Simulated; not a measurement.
# Al₂H₂ (triplet): PBE0, B3LYP, r2SCANh over a scan of the scale of all distances, 6-31G, part 2 of 2

Gaussian basis; 6-31G, all electrons in the functionals. The steps go on from the part before.

**13. B3LYP, 1.305**

File in.yaml:

```yaml
crystal:
  periodic: [false, false, false]
  atoms:
    - {symbol: Al, position_ang: [0.000000, 0.000000, 1.500758]}
    - {symbol: Al, position_ang: [0.000000, 0.000000, -1.500758]}
    - {symbol: H, position_ang: [0.000000, 0.000000, 3.555536]}
    - {symbol: H, position_ang: [0.000000, 0.000000, -3.555536]}
basis:
  gaussian: {orbitals: 6-31G}
magnetization: {spin_polarized: true, initial_magnetization: 2}
hamiltonian: {xc: {name: B3LYP}}
```

Started as:

```bash
> dft run in.yaml --threads 1 --pin off --events-out ev --progress --plain --max-ram 2393MiB
```

Log, shortened:

```text
Functional definition: B3LYP
  name "B3LYP"
  cite "Stephens, Devlin, Chabalowski & Frisch, J. Phys. Chem. 98, 11623 (1994) doi:10.1021/j100096a001"
  cite "Becke, Phys. Rev. A 38, 3098 (1988) doi:10.1103/PhysRevA.38.3098"
  cite "Lee, Yang & Parr, Phys. Rev. B 37, 785 (1988) doi:10.1103/PhysRevB.37.785"
  cite "Vosko, Wilk & Nusair, Can. J. Phys. 58, 1200 (1980) doi:10.1139/p80-159"
[...]
340 factors; integrals over basis functions are off by at most 1.2e-4 eV
[...]
mean field -13221.72971598 eV, -485.8896050521 hartree, gradient 7.0e-6 eV, S^2 2.025136; 3 other end points of the search recorded, 0 dependent functions left out
reference -13221.72996586 eV, -485.8896142350 hartree; 15, 13 occupied and 15, 17 virtual orbitals, 340 factors
Total energy: -13221.72996586 eV, -485.8896142350 hartree
```

It took 1.9 s on 1 thread of Arm Neoverse V1, shared host.

From the report: ⟨S²⟩ of the determinant 2.025 (pure triplet: 2.00).

From 1.000: +165.8 kJ/mol.

**14. B3LYP, 1.517**

File in.yaml:

```yaml
crystal:
  periodic: [false, false, false]
  atoms:
    - {symbol: Al, position_ang: [0.000000, 0.000000, 1.744559]}
    - {symbol: Al, position_ang: [0.000000, 0.000000, -1.744559]}
    - {symbol: H, position_ang: [0.000000, 0.000000, 4.133141]}
    - {symbol: H, position_ang: [0.000000, 0.000000, -4.133141]}
basis:
  gaussian: {orbitals: 6-31G}
magnetization: {spin_polarized: true, initial_magnetization: 2}
hamiltonian: {xc: {name: B3LYP}}
```

Launched as before.

Log, shortened:

```text
Functional definition: B3LYP
  name "B3LYP"
  cite "Stephens, Devlin, Chabalowski & Frisch, J. Phys. Chem. 98, 11623 (1994) doi:10.1021/j100096a001"
  cite "Becke, Phys. Rev. A 38, 3098 (1988) doi:10.1103/PhysRevA.38.3098"
  cite "Lee, Yang & Parr, Phys. Rev. B 37, 785 (1988) doi:10.1103/PhysRevB.37.785"
  cite "Vosko, Wilk & Nusair, Can. J. Phys. 58, 1200 (1980) doi:10.1139/p80-159"
[...]
340 factors; integrals over basis functions are off by at most 1.3e-4 eV
[...]
mean field -13220.37218606 eV, -485.8397167474 hartree, gradient 1.2e-6 eV, S^2 2.085620; 4 other end points of the search recorded, 0 dependent functions left out
reference -13220.37244163 eV, -485.8397261396 hartree; 15, 13 occupied and 15, 17 virtual orbitals, 340 factors
Total energy: -13220.37244163 eV, -485.8397261396 hartree
```

Wall time 2.3 s (1 thread of Arm Neoverse V1, shared host).

From the report: ⟨S²⟩ of the determinant 2.086 (pure triplet: 2.00).

From 1.000: +296.7 kJ/mol.

**15. B3LYP, 1.775**

File in.yaml:

```yaml
crystal:
  periodic: [false, false, false]
  atoms:
    - {symbol: Al, position_ang: [0.000000, 0.000000, 2.041261]}
    - {symbol: Al, position_ang: [0.000000, 0.000000, -2.041261]}
    - {symbol: H, position_ang: [0.000000, 0.000000, 4.836074]}
    - {symbol: H, position_ang: [0.000000, 0.000000, -4.836074]}
basis:
  gaussian: {orbitals: 6-31G}
magnetization: {spin_polarized: true, initial_magnetization: 2}
hamiltonian: {xc: {name: B3LYP}}
```

Same command.

Log, shortened:

```text
Functional definition: B3LYP
  name "B3LYP"
  cite "Stephens, Devlin, Chabalowski & Frisch, J. Phys. Chem. 98, 11623 (1994) doi:10.1021/j100096a001"
  cite "Becke, Phys. Rev. A 38, 3098 (1988) doi:10.1103/PhysRevA.38.3098"
  cite "Lee, Yang & Parr, Phys. Rev. B 37, 785 (1988) doi:10.1103/PhysRevB.37.785"
  cite "Vosko, Wilk & Nusair, Can. J. Phys. 58, 1200 (1980) doi:10.1139/p80-159"
[...]
340 factors; integrals over basis functions are off by at most 2.2e-4 eV
[...]
mean field -13219.08618474 eV, -485.7924570706 hartree, gradient 6.3e-6 eV, S^2 2.222906; 14 other end points of the search recorded, 0 dependent functions left out
reference -13219.08644368 eV, -485.7924665865 hartree; 15, 13 occupied and 15, 17 virtual orbitals, 340 factors
Total energy: -13219.08644368 eV, -485.7924665865 hartree
```

Wall time 8.5 s (1 thread of Arm Neoverse V1, shared host).

From the report: ⟨S²⟩ of the determinant 2.223 (pure triplet: 2.00).

From 1.000: +420.8 kJ/mol.

**16. B3LYP, 1.987**

File in.yaml:

```yaml
crystal:
  periodic: [false, false, false]
  atoms:
    - {symbol: Al, position_ang: [0.000000, 0.000000, 2.285062]}
    - {symbol: Al, position_ang: [0.000000, 0.000000, -2.285062]}
    - {symbol: H, position_ang: [0.000000, 0.000000, 5.413679]}
    - {symbol: H, position_ang: [0.000000, 0.000000, -5.413679]}
basis:
  gaussian: {orbitals: 6-31G}
magnetization: {spin_polarized: true, initial_magnetization: 2}
hamiltonian: {xc: {name: B3LYP}}
```

The command is unchanged.

Log, shortened:

```text
Functional definition: B3LYP
  name "B3LYP"
  cite "Stephens, Devlin, Chabalowski & Frisch, J. Phys. Chem. 98, 11623 (1994) doi:10.1021/j100096a001"
  cite "Becke, Phys. Rev. A 38, 3098 (1988) doi:10.1103/PhysRevA.38.3098"
  cite "Lee, Yang & Parr, Phys. Rev. B 37, 785 (1988) doi:10.1103/PhysRevB.37.785"
  cite "Vosko, Wilk & Nusair, Can. J. Phys. 58, 1200 (1980) doi:10.1139/p80-159"
[...]
340 factors; integrals over basis functions are off by at most 3.0e-4 eV
[...]
mean field -13218.39356160 eV, -485.7670036399 hartree, gradient 2.6e-6 eV, S^2 2.382944; 20 other end points of the search recorded, 0 dependent functions left out
reference -13218.39383224 eV, -485.7670135859 hartree; 15, 13 occupied and 15, 17 virtual orbitals, 340 factors
Total energy: -13218.39383224 eV, -485.7670135859 hartree
```

Run time: 14 s. Hardware: 1 thread of Arm Neoverse V1, shared host.

From the report: ⟨S²⟩ of the determinant 2.383 (pure triplet: 2.00).

From 1.000: +487.6 kJ/mol.

**17. B3LYP, 2.437**

File in.yaml:

```yaml
crystal:
  periodic: [false, false, false]
  atoms:
    - {symbol: Al, position_ang: [0.000000, 0.000000, 2.802565]}
    - {symbol: Al, position_ang: [0.000000, 0.000000, -2.802565]}
    - {symbol: H, position_ang: [0.000000, 0.000000, 6.639726]}
    - {symbol: H, position_ang: [0.000000, 0.000000, -6.639726]}
basis:
  gaussian: {orbitals: 6-31G}
magnetization: {spin_polarized: true, initial_magnetization: 2}
hamiltonian: {xc: {name: B3LYP}}
```

Same command.

Log, shortened:

```text
Functional definition: B3LYP
  name "B3LYP"
  cite "Stephens, Devlin, Chabalowski & Frisch, J. Phys. Chem. 98, 11623 (1994) doi:10.1021/j100096a001"
  cite "Becke, Phys. Rev. A 38, 3098 (1988) doi:10.1103/PhysRevA.38.3098"
  cite "Lee, Yang & Parr, Phys. Rev. B 37, 785 (1988) doi:10.1103/PhysRevB.37.785"
  cite "Vosko, Wilk & Nusair, Can. J. Phys. 58, 1200 (1980) doi:10.1139/p80-159"
[...]
342 factors; integrals over basis functions are off by at most 1.9e-4 eV
[...]
mean field -13217.75366999 eV, -485.7434880570 hartree, gradient 6.9e-6 eV, S^2 2.752579; 28 other end points of the search recorded, 0 dependent functions left out
reference -13217.75398064 eV, -485.7434994732 hartree; 15, 13 occupied and 15, 17 virtual orbitals, 342 factors
Total energy: -13217.75398064 eV, -485.7434994732 hartree
```

Wall time 20 s (1 thread of Arm Neoverse V1, shared host).

From the report: ⟨S²⟩ of the determinant 2.753 (pure triplet: 2.00). The determinant is far from a pure spin state, so its energy mixes those of several spin states (harmless only where they are near-degenerate, as at dissociation).

From 1.000: +549.4 kJ/mol.

**18. r2SCANh, 0.882**

File in.yaml:

```yaml
crystal:
  periodic: [false, false, false]
  atoms:
    - {symbol: Al, position_ang: [0.000000, 0.000000, 1.014305]}
    - {symbol: Al, position_ang: [0.000000, 0.000000, -1.014305]}
    - {symbol: H, position_ang: [0.000000, 0.000000, 2.403052]}
    - {symbol: H, position_ang: [0.000000, 0.000000, -2.403052]}
basis:
  gaussian: {orbitals: 6-31G}
magnetization: {spin_polarized: true, initial_magnetization: 2}
hamiltonian: {xc: {name: r2SCANh}}
```

Same command.

Log, shortened:

```text
Functional definition: r2SCANh
  name "r2SCANh"
  cite "Bursch, Neugebauer, Ehlert & Grimme, J. Chem. Phys. 156, 134105 (2022) doi:10.1063/5.0086040"
  cite "Furness, Kaplan, Ning, Perdew & Sun, J. Phys. Chem. Lett. 11, 8208 (2020) doi:10.1021/acs.jpclett.0c02405"
  cite "Furness, Kaplan, Ning, Perdew & Sun, J. Phys. Chem. Lett. 11, 9248 (2020) doi:10.1021/acs.jpclett.0c03077"
  parent r2scan
[...]
340 factors; integrals over basis functions are off by at most 1.1e-4 eV
[...]
mean field -13219.28304665 eV, -485.7996916126 hartree, gradient 1.9e-5 eV, S^2 2.012243; 0 other end points of the search recorded, 0 dependent functions left out
reference -13219.28306338 eV, -485.7996922275 hartree; 15, 13 occupied and 15, 17 virtual orbitals, 340 factors
Total energy: -13219.28306338 eV, -485.7996922275 hartree
```

Run time: 2.7 s. Hardware: 1 thread of Arm Neoverse V1, shared host.

From the report: ⟨S²⟩ of the determinant 2.012 (pure triplet: 2.00).

**19. r2SCANh, 1.000**

File in.yaml:

```yaml
crystal:
  periodic: [false, false, false]
  atoms:
    - {symbol: Al, position_ang: [0.000000, 0.000000, 1.150006]}
    - {symbol: Al, position_ang: [0.000000, 0.000000, -1.150006]}
    - {symbol: H, position_ang: [0.000000, 0.000000, 2.724549]}
    - {symbol: H, position_ang: [0.000000, 0.000000, -2.724549]}
basis:
  gaussian: {orbitals: 6-31G}
magnetization: {spin_polarized: true, initial_magnetization: 2}
hamiltonian: {xc: {name: r2SCANh}}
```

The command is unchanged.

Log, shortened:

```text
Functional definition: r2SCANh
  name "r2SCANh"
  cite "Bursch, Neugebauer, Ehlert & Grimme, J. Chem. Phys. 156, 134105 (2022) doi:10.1063/5.0086040"
  cite "Furness, Kaplan, Ning, Perdew & Sun, J. Phys. Chem. Lett. 11, 8208 (2020) doi:10.1021/acs.jpclett.0c02405"
  cite "Furness, Kaplan, Ning, Perdew & Sun, J. Phys. Chem. Lett. 11, 9248 (2020) doi:10.1021/acs.jpclett.0c03077"
  parent r2scan
[...]
340 factors; integrals over basis functions are off by at most 1.3e-4 eV
[...]
mean field -13220.78646819 eV, -485.8549413351 hartree, gradient 6.5e-6 eV, S^2 2.018061; 0 other end points of the search recorded, 0 dependent functions left out
reference -13220.78648486 eV, -485.8549419477 hartree; 15, 13 occupied and 15, 17 virtual orbitals, 340 factors
Total energy: -13220.78648486 eV, -485.8549419477 hartree
```

Wall time 2.7 s (1 thread of Arm Neoverse V1, shared host).

From the report: ⟨S²⟩ of the determinant 2.018 (pure triplet: 2.00).

**20. r2SCANh, 1.138**

File in.yaml:

```yaml
crystal:
  periodic: [false, false, false]
  atoms:
    - {symbol: Al, position_ang: [0.000000, 0.000000, 1.308707]}
    - {symbol: Al, position_ang: [0.000000, 0.000000, -1.308707]}
    - {symbol: H, position_ang: [0.000000, 0.000000, 3.100537]}
    - {symbol: H, position_ang: [0.000000, 0.000000, -3.100537]}
basis:
  gaussian: {orbitals: 6-31G}
magnetization: {spin_polarized: true, initial_magnetization: 2}
hamiltonian: {xc: {name: r2SCANh}}
```

Same command.

Log, shortened:

```text
Functional definition: r2SCANh
  name "r2SCANh"
  cite "Bursch, Neugebauer, Ehlert & Grimme, J. Chem. Phys. 156, 134105 (2022) doi:10.1063/5.0086040"
  cite "Furness, Kaplan, Ning, Perdew & Sun, J. Phys. Chem. Lett. 11, 8208 (2020) doi:10.1021/acs.jpclett.0c02405"
  cite "Furness, Kaplan, Ning, Perdew & Sun, J. Phys. Chem. Lett. 11, 9248 (2020) doi:10.1021/acs.jpclett.0c03077"
  parent r2scan
[...]
340 factors; integrals over basis functions are off by at most 1.4e-4 eV
[...]
mean field -13220.01328051 eV, -485.8265272117 hartree, gradient 2.4e-5 eV, S^2 2.032814; 5 other end points of the search recorded, 0 dependent functions left out
reference -13220.01329721 eV, -485.8265278255 hartree; 15, 13 occupied and 15, 17 virtual orbitals, 340 factors
Total energy: -13220.01329721 eV, -485.8265278255 hartree
```

Run time: 6.5 s. Hardware: 1 thread of Arm Neoverse V1, shared host.

From the report: ⟨S²⟩ of the determinant 2.033 (pure triplet: 2.00).

From 1.000: +74.6 kJ/mol.

**21. r2SCANh, 1.305**

File in.yaml:

```yaml
crystal:
  periodic: [false, false, false]
  atoms:
    - {symbol: Al, position_ang: [0.000000, 0.000000, 1.500758]}
    - {symbol: Al, position_ang: [0.000000, 0.000000, -1.500758]}
    - {symbol: H, position_ang: [0.000000, 0.000000, 3.555536]}
    - {symbol: H, position_ang: [0.000000, 0.000000, -3.555536]}
basis:
  gaussian: {orbitals: 6-31G}
magnetization: {spin_polarized: true, initial_magnetization: 2}
hamiltonian: {xc: {name: r2SCANh}}
```

Same command.

Log, shortened:

```text
Functional definition: r2SCANh
  name "r2SCANh"
  cite "Bursch, Neugebauer, Ehlert & Grimme, J. Chem. Phys. 156, 134105 (2022) doi:10.1063/5.0086040"
  cite "Furness, Kaplan, Ning, Perdew & Sun, J. Phys. Chem. Lett. 11, 8208 (2020) doi:10.1021/acs.jpclett.0c02405"
  cite "Furness, Kaplan, Ning, Perdew & Sun, J. Phys. Chem. Lett. 11, 9248 (2020) doi:10.1021/acs.jpclett.0c03077"
  parent r2scan
[...]
340 factors; integrals over basis functions are off by at most 1.2e-4 eV
[...]
mean field -13218.72424427 eV, -485.7791560038 hartree, gradient 2.2e-5 eV, S^2 2.035815; 6 other end points of the search recorded, 0 dependent functions left out
reference -13218.72426136 eV, -485.7791566318 hartree; 15, 13 occupied and 15, 17 virtual orbitals, 340 factors
Total energy: -13218.72426136 eV, -485.7791566318 hartree
```

Wall time 11 s (1 thread of Arm Neoverse V1, shared host).

From the report: ⟨S²⟩ of the determinant 2.036 (pure triplet: 2.00).

From 1.000: +199.0 kJ/mol.

**22. r2SCANh, 1.517**

File in.yaml:

```yaml
crystal:
  periodic: [false, false, false]
  atoms:
    - {symbol: Al, position_ang: [0.000000, 0.000000, 1.744559]}
    - {symbol: Al, position_ang: [0.000000, 0.000000, -1.744559]}
    - {symbol: H, position_ang: [0.000000, 0.000000, 4.133141]}
    - {symbol: H, position_ang: [0.000000, 0.000000, -4.133141]}
basis:
  gaussian: {orbitals: 6-31G}
magnetization: {spin_polarized: true, initial_magnetization: 2}
hamiltonian: {xc: {name: r2SCANh}}
```

Launched as before.

Log, shortened:

```text
Functional definition: r2SCANh
  name "r2SCANh"
  cite "Bursch, Neugebauer, Ehlert & Grimme, J. Chem. Phys. 156, 134105 (2022) doi:10.1063/5.0086040"
  cite "Furness, Kaplan, Ning, Perdew & Sun, J. Phys. Chem. Lett. 11, 8208 (2020) doi:10.1021/acs.jpclett.0c02405"
  cite "Furness, Kaplan, Ning, Perdew & Sun, J. Phys. Chem. Lett. 11, 9248 (2020) doi:10.1021/acs.jpclett.0c03077"
  parent r2scan
[...]
340 factors; integrals over basis functions are off by at most 1.3e-4 eV
[...]
mean field -13217.28771829 eV, -485.7263646477 hartree, gradient 1.0e-5 eV, S^2 2.142119; 7 other end points of the search recorded, 0 dependent functions left out
reference -13217.28773511 eV, -485.7263652659 hartree; 15, 13 occupied and 15, 17 virtual orbitals, 340 factors
Total energy: -13217.28773511 eV, -485.7263652659 hartree
```

Run time: 8.5 s. Hardware: 1 thread of Arm Neoverse V1, shared host.

From the report: ⟨S²⟩ of the determinant 2.142 (pure triplet: 2.00).

From 1.000: +337.6 kJ/mol.

**23. r2SCANh, 1.775**

File in.yaml:

```yaml
crystal:
  periodic: [false, false, false]
  atoms:
    - {symbol: Al, position_ang: [0.000000, 0.000000, 2.041261]}
    - {symbol: Al, position_ang: [0.000000, 0.000000, -2.041261]}
    - {symbol: H, position_ang: [0.000000, 0.000000, 4.836074]}
    - {symbol: H, position_ang: [0.000000, 0.000000, -4.836074]}
basis:
  gaussian: {orbitals: 6-31G}
magnetization: {spin_polarized: true, initial_magnetization: 2}
hamiltonian: {xc: {name: r2SCANh}}
```

Same command.

Log, shortened:

```text
Functional definition: r2SCANh
  name "r2SCANh"
  cite "Bursch, Neugebauer, Ehlert & Grimme, J. Chem. Phys. 156, 134105 (2022) doi:10.1063/5.0086040"
  cite "Furness, Kaplan, Ning, Perdew & Sun, J. Phys. Chem. Lett. 11, 8208 (2020) doi:10.1021/acs.jpclett.0c02405"
  cite "Furness, Kaplan, Ning, Perdew & Sun, J. Phys. Chem. Lett. 11, 9248 (2020) doi:10.1021/acs.jpclett.0c03077"
  parent r2scan
[...]
340 factors; integrals over basis functions are off by at most 2.2e-4 eV
[...]
mean field -13215.92477756 eV, -485.6762774997 hartree, gradient 5.1e-6 eV, S^2 2.366793; 12 other end points of the search recorded, 0 dependent functions left out
reference -13215.92479451 eV, -485.6762781225 hartree; 15, 13 occupied and 15, 17 virtual orbitals, 340 factors
Total energy: -13215.92479451 eV, -485.6762781225 hartree
```

Wall time 19 s (1 thread of Arm Neoverse V1, shared host).

From the report: ⟨S²⟩ of the determinant 2.367 (pure triplet: 2.00).

From 1.000: +469.1 kJ/mol.

**24. r2SCANh, 1.987**

File in.yaml:

```yaml
crystal:
  periodic: [false, false, false]
  atoms:
    - {symbol: Al, position_ang: [0.000000, 0.000000, 2.285062]}
    - {symbol: Al, position_ang: [0.000000, 0.000000, -2.285062]}
    - {symbol: H, position_ang: [0.000000, 0.000000, 5.413679]}
    - {symbol: H, position_ang: [0.000000, 0.000000, -5.413679]}
basis:
  gaussian: {orbitals: 6-31G}
magnetization: {spin_polarized: true, initial_magnetization: 2}
hamiltonian: {xc: {name: r2SCANh}}
```

The command is unchanged.

Log, shortened:

```text
Functional definition: r2SCANh
  name "r2SCANh"
  cite "Bursch, Neugebauer, Ehlert & Grimme, J. Chem. Phys. 156, 134105 (2022) doi:10.1063/5.0086040"
  cite "Furness, Kaplan, Ning, Perdew & Sun, J. Phys. Chem. Lett. 11, 8208 (2020) doi:10.1021/acs.jpclett.0c02405"
  cite "Furness, Kaplan, Ning, Perdew & Sun, J. Phys. Chem. Lett. 11, 9248 (2020) doi:10.1021/acs.jpclett.0c03077"
  parent r2scan
[...]
340 factors; integrals over basis functions are off by at most 3.0e-4 eV
[...]
mean field -13215.19803709 eV, -485.6495702801 hartree, gradient 4.2e-6 eV, S^2 2.545679; 20 other end points of the search recorded, 0 dependent functions left out
reference -13215.19805515 eV, -485.6495709437 hartree; 15, 13 occupied and 15, 17 virtual orbitals, 340 factors
Total energy: -13215.19805515 eV, -485.6495709437 hartree
```

Run time: 30 s. Hardware: 1 thread of Arm Neoverse V1, shared host.

From the report: ⟨S²⟩ of the determinant 2.546 (pure triplet: 2.00). The determinant is far from a pure spin state, so its energy mixes those of several spin states (harmless only where they are near-degenerate, as at dissociation).

From 1.000: +539.2 kJ/mol.

**25. r2SCANh, 2.437**

File in.yaml:

```yaml
crystal:
  periodic: [false, false, false]
  atoms:
    - {symbol: Al, position_ang: [0.000000, 0.000000, 2.802565]}
    - {symbol: Al, position_ang: [0.000000, 0.000000, -2.802565]}
    - {symbol: H, position_ang: [0.000000, 0.000000, 6.639726]}
    - {symbol: H, position_ang: [0.000000, 0.000000, -6.639726]}
basis:
  gaussian: {orbitals: 6-31G}
magnetization: {spin_polarized: true, initial_magnetization: 2}
hamiltonian: {xc: {name: r2SCANh}}
```

The command is unchanged.

Log, shortened:

```text
Functional definition: r2SCANh
  name "r2SCANh"
  cite "Bursch, Neugebauer, Ehlert & Grimme, J. Chem. Phys. 156, 134105 (2022) doi:10.1063/5.0086040"
  cite "Furness, Kaplan, Ning, Perdew & Sun, J. Phys. Chem. Lett. 11, 8208 (2020) doi:10.1021/acs.jpclett.0c02405"
  cite "Furness, Kaplan, Ning, Perdew & Sun, J. Phys. Chem. Lett. 11, 9248 (2020) doi:10.1021/acs.jpclett.0c03077"
  parent r2scan
[...]
342 factors; integrals over basis functions are off by at most 1.9e-4 eV
[...]
mean field -13214.56526392 eV, -485.6263162949 hartree, gradient 1.6e-6 eV, S^2 2.824311; 27 other end points of the search recorded, 0 dependent functions left out
reference -13214.56528418 eV, -485.6263170396 hartree; 15, 13 occupied and 15, 17 virtual orbitals, 342 factors
Total energy: -13214.56528418 eV, -485.6263170396 hartree
```

It took 45 s on 1 thread of Arm Neoverse V1, shared host.

From the report: ⟨S²⟩ of the determinant 2.824 (pure triplet: 2.00). The determinant is far from a pure spin state, so its energy mixes those of several spin states (harmless only where they are near-degenerate, as at dissociation).

From 1.000: +600.3 kJ/mol.

**26. Against the wave-function levels**

The yardstick is full CI for this spin, exact in this basis with these frozen cores. It comes from earlier runs at the same points. Energies in kJ/mol, counted from 1.000; blanks weren't run or aren't comparable.

| level | 0.882 | 1.000 | 1.138 | 1.305 | 1.517 | 1.775 | 1.987 | 2.437 |
| --- | --- | --- | --- | --- | --- | --- | --- | --- |
| FCI | 172.1 | 0.0 | 43.3 | 145.4 | 248.5 | 341.9 | 390.1 | 443.2 |
| PBE0 | 145.3 | 0.0 | 74.5 | 190.1 | 334.4 | 467.3 | 527.9 | 580.2 |
| B3LYP | 141.1 | 0.0 | 74.2 | 165.8 | 296.7 | 420.8 | 487.6 | 549.4 |
| r2SCANh | 145.1 | 0.0 | 74.6 | 199.0 | 337.6 | 469.1 | 539.2 | 600.3 |

Largest miss and mean time a point (FCI took 85 s a point; shared hosts):

| level | largest miss (kJ/mol) | where | time a point |
| --- | --- | --- | --- |
| PBE0 | +137.9 | 1.987 | 6.7 s |
| B3LYP | +106.2 | 2.437 | 6.6 s |
| r2SCANh | +157.0 | 2.437 | 16 s |

**27. Outcome**

The summary covers parts 1 to 2.

| quantity | value |
| --- | --- |
| span of the FCI curve | 443.2 kJ/mol |
| largest miss, PBE0 | +137.9 kJ/mol (1.987) |
| largest miss, B3LYP | +106.2 kJ/mol (2.437) |
| largest miss, r2SCANh | +157.0 kJ/mol (2.437) |

**Reading.** Of the functionals, B3LYP keep the smallest largest miss at the points compared (at most 106.2 kJ/mol) and r2SCANh strays most (157.0 kJ/mol, at 2.437). PBE0, B3LYP, r2SCANh clearly break the spin symmetry at some points (⟨S²⟩ up to 0.86 above the pure value), so energy there is bought with a mixed spin. Functionals and the yardstick converge differently with the basis, so part of each miss in 6-31G is the basis.
